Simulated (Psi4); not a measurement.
# C4H4O (furan) at revPBE/def2-SVP

Aim: the vertical ionisation energy of C4H4O (furan) at revPBE/def2-SVP, from 2 runs. 

The results are computed with Psi4 1.11.

2 further runs of the same task are left out: 2 set aside as unsound or not needed.

**What was measured.**

NIST CCCBDB quotes, for the gas: dipole moment 0.66 D.

How close the calculation comes is told below.

### Step 1. The structure to begin with

C4H4O: 9 atoms, total charge 0, spin state singlet. As SMILES, `c1ccoc1`. The shape is that of a PBE0-D4/def2-TZVP optimisation.

Bond lengths: C1–C2 1.427 Å, C2–C3 1.353 Å, C3–O4 1.351 Å, C1–C5 1.353 Å, O4–C5 1.351 Å, C1–H6 1.078 Å, C2–H7 1.078 Å, C3–H8 1.077 Å, C5–H9 1.077 Å. Some angles: C1–C2–C3 106.0°, C2–C1–C5 106.0°, C2–C3–O4 110.5°, C3–O4–C5 107.0°, C1–C5–O4 110.5°, C1–C2–H7 127.6°, C3–C2–H7 126.5°, C2–C1–H6 127.6°, C5–C1–H6 126.5°, C2–C3–H8 133.4°.

### Step 2. Energy and gradient at revPBE/def2-SVP

Input file calc.in:

```
memory 1600 MB

molecule m {
  C
  C 1 r2
  C 2 r3 1 a3
  O 3 r4 2 a4 1 d4
  C 4 r5 3 a5 2 d5
  H 1 r6 5 a6 4 d6
  H 2 r7 3 a7 4 d7
  H 3 r8 4 a8 5 d8
  H 5 r9 4 a9 3 d9

  r2 = 1.427241
  r3 = 1.353038
  a3 = 105.97175
  r4 = 1.351026
  a4 = 110.54397
  d4 = 0.02045
  r5 = 1.351125
  a5 = 106.97216
  d5 = 0.00097
  r6 = 1.07812
  a6 = 126.47466
  d6 = -179.98944
  r7 = 1.078165
  a7 = 126.47256
  d7 = -179.99805
  r8 = 1.077255
  a8 = 116.04578
  d8 = -179.9941
  r9 = 1.077245
  a9 = 116.04029
  d9 = 179.99709
  symmetry c1
  no_reorient
  no_com
}

set puream true
set e_convergence 1e-09
set d_convergence 1e-08
set scf_type pk
set dft_radial_points 99
set dft_spherical_points 590

e_tot, wfn = gradient("revpbe/def2-SVP", return_wfn=True)
```

The run is started by

```console
psi4 calc.in calc.out -n 1
```

calc.out:

```text
[...]
  Running in c1 symmetry.
[...]
  Nuclear repulsion =  161.791667065026473
[...]
  Multiplicity = 1
[...]
  Nalpha       = 18
  Nbeta        = 18
[...]
    Number of basis functions: 90
[...]
   @RKS iter   1:  -229.43113164761186    2.15459e-01   8.71256e-03 DIIS/ADIIS
[...]
   @RKS iter  12:  -229.79383998838108   -2.70006e-12   1.91873e-09 DIIS
[...]
    Orbital Energies [Eh]
    ---------------------
    Doubly Occupied:
       1A    -18.835105     2A     -9.947552     3A     -9.947549
       4A     -9.902194     5A     -9.902104     6A     -1.019300
       7A     -0.719560     8A     -0.672430     9A     -0.539303
      10A     -0.504719    11A     -0.484379    12A     -0.402776
      13A     -0.395824    14A     -0.359688    15A     -0.350172
      16A     -0.320158    17A     -0.246178    18A     -0.202359
[...]
  @RKS Final Energy:  -229.79383998838108
   => Energetics <=
    Nuclear Repulsion Energy =            161.7916670650264734
    One-Electron Energy =                -630.7993450234072270
    Two-Electron Energy =                 270.9137001875914734
    DFT Exchange-Correlation Energy =     -31.6998622175917681
    Empirical Dispersion Energy =           0.0000000000000000
    VV10 Nonlocal Energy =                  0.0000000000000000
    Total Energy =                       -229.7938399883810803
[...]
 Multipole Moments:
 ------------------------------------------------------------------------------------
     Multipole            Electronic (a.u.)      Nuclear  (a.u.)        Total (a.u.)
 ------------------------------------------------------------------------------------
 L = 1.  Multiply by 2.5417464519 to convert [e a0] to [Debye]
 Dipole X            :          0.0003702           -0.0003779           -0.0000076
 Dipole Y            :         -1.7356460            1.9087377            0.1730917
 Dipole Z            :         -0.0000287           -0.0000064           -0.0000351
 Magnitude           :                                                    0.1730917
[...]
  -Total Gradient:
     Atom            X                  Y                   Z
    ------   -----------------  -----------------  -----------------
       1       -0.000057630579    -0.015661678716    -0.000919896944
       2        0.000052165204    -0.015700986305     0.000876770096
       3       -0.000016073201     0.010175389514    -0.008943914408
       4       -0.000031493302     0.019513859740     0.000053188983
       5        0.000051251061     0.010240891324     0.008907648277
       6       -0.000004059864    -0.010430352515     0.007484903539
       7        0.000007714652    -0.010405389630    -0.007465380055
       8       -0.000000300557     0.006131578364    -0.011531781753
       9       -0.000001625612     0.006132592209     0.011538623677
[...]
```

Wall time 24 s (1 thread of Intel Xeon Platinum 8488C (Sapphire Rapids), shared host); peak memory 0.92 GiB.

### Step 3. The doublet cation

Input file c4h4o.inp:

```
memory 1.6 GB

molecule m {
  1 2
  C      0.281100     0.977400    -0.084000
  C      0.817600    -0.248800    -0.579600
  C     -0.000500    -1.224800    -0.122600
  O     -1.001000    -0.697400     0.616400
  C     -0.817300     0.641100     0.630900
  H      0.663600     1.973100    -0.240900
  H      1.694300    -0.382300    -1.192800
  H     -0.006600    -2.296600    -0.230700
  H     -1.542600     1.212000     1.186300
  symmetry c1
}

set {
  basis                def2-SVP
  reference            uks
  puream               true
  e_convergence        1e-09
  d_convergence        1e-08
  scf_type             pk
  dft_radial_points    99
  dft_spherical_points 590
  maxiter              100
}

energy_value, wavefunction = gradient('revpbe', return_wfn=True)
oeprop(wavefunction, 'WIBERG_LOWDIN_INDICES', 'MAYER_INDICES', 'LOWDIN_CHARGES')
```

The run is started by

```console
psi4 -n 1 c4h4o.inp c4h4o.out
```

c4h4o.out:

```text
[...]
  Running in c1 symmetry.
[...]
  Nuclear repulsion =  161.791643893696119
[...]
  Multiplicity = 2
[...]
  Nalpha       = 18
  Nbeta        = 17
[...]
    Number of basis functions: 90
[...]
   @UKS iter   1:  -229.27506682021917    3.71522e-01   6.40665e-03 ADIIS/DIIS
[...]
   @UKS iter  14:  -229.46790464823519   -1.83888e-11   8.48585e-09 DIIS
[...]
   @S^2 Observed:                7.565772074E-01
[...]
    Orbital Energies [Eh]
    ---------------------
    Alpha Occupied:
       1A    -19.091054     2A    -10.246064     3A    -10.246058
       4A    -10.172520     5A    -10.172433     6A     -1.291275
       7A     -0.994961     8A     -0.952863     9A     -0.807128
      10A     -0.769127    11A     -0.735610    12A     -0.676079
      13A     -0.651509    14A     -0.616979    15A     -0.605157
      16A     -0.575367    17A     -0.509938    18A     -0.496382
    Alpha Virtual:
      19A     -0.292912    20A     -0.230521    21A     -0.139659
      22A     -0.125288    23A     -0.106113    24A     -0.085280
      25A     -0.076842    26A     -0.074964    27A      0.013418
[...]
  @UKS Final Energy:  -229.46790464823519
   => Energetics <=
    Nuclear Repulsion Energy =            161.7916438936961185
    One-Electron Energy =                -621.2332506492554103
    Two-Electron Energy =                 261.3701047724748037
    DFT Exchange-Correlation Energy =     -31.3964026651507062
    Empirical Dispersion Energy =           0.0000000000000000
    VV10 Nonlocal Energy =                  0.0000000000000000
    Total Energy =                       -229.4679046482351907
[...]
 Multipole Moments:
 ------------------------------------------------------------------------------------
     Multipole            Electronic (a.u.)      Nuclear  (a.u.)        Total (a.u.)
 ------------------------------------------------------------------------------------
 L = 1.  Multiply by 2.5417464519 to convert [e a0] to [Debye]
 Dipole X            :         -1.0407839            1.4060030            0.3652190
 Dipole Y            :         -0.7127290            0.9627536            0.2500246
 Dipole Z            :          0.6364968           -0.8599652           -0.2234684
 Magnitude           :                                                    0.4958179
[...]
  -Total Gradient:
     Atom            X                  Y                   Z
    ------   -----------------  -----------------  -----------------
       1       -0.056370142748     0.005793272748     0.039184928792
       2       -0.026554322677    -0.062547845526     0.011545313603
       3        0.033945625743     0.027342759110    -0.020315781100
       4        0.018910205244     0.012913771503    -0.011543041210
       5        0.036681432020     0.021057795962    -0.022918268879
       6       -0.005900732109    -0.012938111551     0.002674670439
       7       -0.011866708010     0.000750770578     0.008188493070
       8       -0.000026257346     0.016602511062     0.001754141258
       9        0.011177501575    -0.008977462736    -0.008568335557
[...]
```

Run time: 38 s. Hardware: 1 thread of Intel Xeon Platinum 8488C (Sapphire Rapids), shared host; peak memory 0.93 GiB.

### Step 4. Summary of results

At revPBE/def2-SVP:

| quantity | value |
| --- | --- |
| singlet C4H4O: total energy | -229.79384 Eh |
| singlet C4H4O: dipole moment | 0.44 D |
| singlet C4H4O: HOMO energy | -5.51 eV |
| singlet C4H4O: LUMO energy | -0.40 eV |
| singlet C4H4O: HOMO–LUMO gap | 5.11 eV |
| singlet C4H4O: largest force on an atom | 1.003 eV/Å |
| doublet cation: total energy | -229.46790 Eh |
| doublet cation: HOMO energy (highest over α and β) | -13.51 eV |
| doublet cation: LUMO energy (lowest over α and β) | -12.20 eV |
| doublet cation: ⟨S²⟩ | 0.757 |
| doublet cation: largest force on an atom | 3.544 eV/Å |
| vertical ionisation energy (to the doublet cation) | 8.869 eV |

Removing an electron at fixed nuclei costs 8.87 eV (205 kcal/mol). The largest force (singlet C4H4O) is 1.00 eV/Å: the shape isn't a stationary point for this species at this level. The negative HOMO energy of the first species, 5.51 eV, lies 3.36 eV below that difference. At revPBE/def2-SVP: Experiment gives 0.66 D for the dipole moment (NIST CCCBDB), so the computed value is 0.22 D (33 %) too low.
